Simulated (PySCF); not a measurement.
## Reproducing measurements on CH2ClF

**Measured values to compare with.**

NIST CCCBDB Release 22 (SRD 101), experimental dipoles lists, for the gas: dipole moment (dielectric constant against temperature) 1.82 D.

NIST CCCBDB Release 22 (SRD 101), experimental polarizabilities lists, for the gas: mean polarisability 4.509 Å³.

From Wang, Chong, Molecules 2025, 30, 2887 (The role of exchange energy in modeling core-electron binding energies of strongly polar bonds), for the gas: C 1s binding energy of C2 295.04 eV.

From Thomas, Saethre, Boerve, Bozek, Huttula, Kukk, J. Phys. Chem. A 2004, 108, 4983 (carbon 1s photoelectron spectroscopy of halomethanes), for the gas: C 1s binding energy of C2 295.036 eV.

The results are set against them at the end.

Species: CH2ClF.
Atom-mapped SMILES: `[F:1][CH2:2][Cl:3]` (hydrogens: H4, H5 on C2)

Geometry (PBE0-D3(BJ)/def2-TZVP, Å), atoms numbered from 1 in this order:
```xyz
5
CH2ClF angstrom
F     -0.6102    1.2263   -0.1925
C      0.0284    0.0402   -0.0517
Cl     1.7705    0.2473   -0.2553
H     -0.1456   -0.3447    0.9522
H     -0.3169   -0.6471   -0.8230
```

The PySCF runs (gas phase, on this PBE0-D3(BJ)/def2-TZVP geometry; non-relativistic but for the core-level run):

| level | job | basis functions | wall time |
| --- | --- | --- | --- |
| PBE0-D3(BJ)/def2-TZVP, grid level 2 | geometry optimisation from a GFN2-xTB start shaken at random | 111 | 8.9 s |
| B97-2/pcSseg-2 | shieldings | 143 | 3.1 s |
| KT3/pcSseg-2 | shieldings | 143 | 4.9 s |
| PBE0/pcSseg-2 | shieldings, charges and field gradients | 143 | 4.6 s |
| wB97X-D/pcSseg-2 | shieldings | 143 | 4.1 s |
| CAM-B3LYP/aug-cc-pVTZ | 10 singlets by full TDDFT, 4 Tamm–Dancoff triplets, polarisability | 188 | 6.5 s |
| PBE0/aug-cc-pVTZ | 10 singlets by full TDDFT, 4 Tamm–Dancoff triplets, polarisability, dynamic polarisability | 188 | 6.3 s |
| wB97X-D/aug-cc-pVTZ | 10 singlets by full TDDFT, 4 Tamm–Dancoff triplets, polarisability, ΔSCF ions | 188 | 17 s |
| delta-SCF UKS SCAN, pcX-3 on the ionised atom, pcseg-2 elsewhere, spin-free X2C | ΔSCF core ionisation, 4 holes | 187 | 12 s |

Hardware: an Intel Xeon 6975P-C with one thread, on a shared host.

Results beside the measurements:

**Dipole moment.** Measured: 1.82 D (NIST CCCBDB Release 22 (SRD 101), experimental dipoles).

```
                level  computed (D)  computed − measured (D)  % (from the printed values)
PBE0-D3(BJ)/def2-TZVP          1.79                    -0.03                           -2
       B97-2/pcSseg-2          1.87                    +0.05                           +3
         KT3/pcSseg-2          1.78                    -0.04                           -2
        PBE0/pcSseg-2          1.88                    +0.06                           +3
     wB97X-D/pcSseg-2          1.91                    +0.09                           +5
CAM-B3LYP/aug-cc-pVTZ          1.84                    +0.02                           +1
     PBE0/aug-cc-pVTZ          1.80                    -0.02                           -1
  wB97X-D/aug-cc-pVTZ          1.82                     0.00                            0
```

Closest is wB97X-D/aug-cc-pVTZ (0.00 D), furthest wB97X-D/pcSseg-2 (+0.09 D); one molecule doesn't rank methods. The computed dipoles belong to one fixed geometry; measured ones are averaged over vibrations unless marked μe. Magnitudes are compared, not signs.

**Mean polarisability.** Measured: 4.509 Å³ (NIST CCCBDB Release 22 (SRD 101), experimental polarizabilities).

| level | computed (Å³) | computed − measured (Å³) | % (from the printed values) |
| --- | --- | --- | --- |
| CAM-B3LYP/aug-cc-pVTZ | 4.481 | -0.028 | -1 |
| PBE0/aug-cc-pVTZ | 4.480 | -0.029 | -1 |
| wB97X-D/aug-cc-pVTZ | 4.487 | -0.022 | 0 |

All 3 levels lie below the measurement. The computed values are static and purely electronic, with core orbitals frozen in the response (1 au = 0.148185 Å³). The table of measured values doesn't say here whether a value is static or optical, or holds a vibrational part.

**Core binding energies.** Delta-SCF UKS SCAN, pcX-3 on the ionised atom, pcseg-2 elsewhere, spin-free X2C (PySCF 2.14.0).

| level and atom | computed (eV) | measured (eV) | computed − measured (eV) |
| --- | --- | --- | --- |
| C 1s, C2 | 295.08 | 295.04 and 295.036 | +0.04 |

Sources, in the order of the opening: Wang, Chong, Molecules 2025, 30, 2887 (The role of exchange energy in modeling core-electron binding energies of strongly polar bonds); Thomas, Saethre, Boerve, Bozek, Huttula, Kukk, J. Phys. Chem. A 2004, 108, 4983 (carbon 1s photoelectron spectroscopy of halomethanes). The computed values are vertical, without vibrational structure; measured positions hang on the energy calibration. 

No measured geometry was used, and the causes of the misses weren't examined.
